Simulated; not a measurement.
A calculation on rock-salt NaBr returned lattice constant a 5.927 Å, bulk modulus 21.5 GPa, cohesive energy 2.95 eV/atom.

For reference: lattice constant a 5.926 Å (measured, low temperature, zero-point motion not removed; as tabulated in Doll and Stoll (1998), arXiv:cond-mat/9801031); bulk modulus 22.6 GPa (measured, 4 K, zero-point motion not removed; as tabulated in Doll and Stoll (1998), arXiv:cond-mat/9801031).

Task: Which level of theory produced these numbers?
A. HSE06
B. PBEsol
C. PBE
D. Hartree–Fock

Result: B, PBEsol

The others give: HSE06 5.992 Å, 20.4 GPa, 2.84 eV/atom; Hartree–Fock 6.158 Å, 17.5 GPa, 2.32 eV/atom; PBE 6.036 Å, 19.4 GPa, 2.81 eV/atom.

Unless a cell is named, each level is at its own relaxed cell (Hartree–Fock 29.19, HSE06 26.89, PBE 27.49, PBEsol 26.03 Å³/atom).

The program's density-functional and Hartree–Fock values are scalar-relativistic unless marked +SOC, with PAW data made under PBE.
